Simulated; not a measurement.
Tetradymite Bi₂Se₃ was calculated with PBEsol (PAW).

Total energies, extrapolated to zero smearing (they compare only within this program, potentials and cutoff):

```tsv
system	energy (eV/atom)
tetradymite Bi₂Se₃, relaxed	-8151.7039
rhombohedral A7 Bi	-12242.0009
trigonal Se	-5424.2077
```

Question: Work out the formation enthalpy per atom.

Answer: ΔH_f ≈ ΔE = -8151.7039 − [2 × (-12242.0009) + 3 × (-5424.2077)]/5 = -0.379 eV/atom (0 K, no vibrations). The reference value is -0.291 ± 0.007 eV/atom (measured, 298 K, copied from a table, unchecked, not corrected to a static lattice; as tabulated in Wang et al. (2021), doi:10.1038/s41598-021-94550-5), a difference of -0.088 eV/atom.

Spin–orbit coupling, which matters for such heavy atoms, is left out.

The PAW data were made under PBE.

Note: the cell comes from a level without a dispersion term, which matters for the spacing of layers, chains or molecules.
